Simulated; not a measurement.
According to the unnamed program at the LDA level (PAW), Ge in the diamond structure (Fd-3m) relaxes to a = 5.622 Å. Ge has 4 nearest neighbours from 2.43 Å (tetrahedral).

Electronic character: no gap, with almost no states at the Fermi level (zero-gap or semimetallic).

Measured, for comparison: gap (eV) 0.79 [static lattice; as given in Anna Miglio, Véronique Brousseau-Couture, Emile Godbout et al., npj Computational Materials (2020), arXiv:2011.12765] against 0.00 (no spin–orbit coupling); a (Å) 5.644 [static lattice; 0 K; as given in Daniel Mejia-Rodriguez, S. B. Trickey, Physical review. B. (2018), arXiv:1807.09216] against 5.622. The calculation is for a static lattice.

Symmetry was held in the LDA relaxation. Scalar-relativistic: spin–orbit coupling is off unless named, which matters more the heavier the elements.

Potentials: the earlier of the program's two PAW sets. The files were generated under PBE; for other functionals the program regenerates the frozen cores, and for LDA and PBEsol the local potential too.
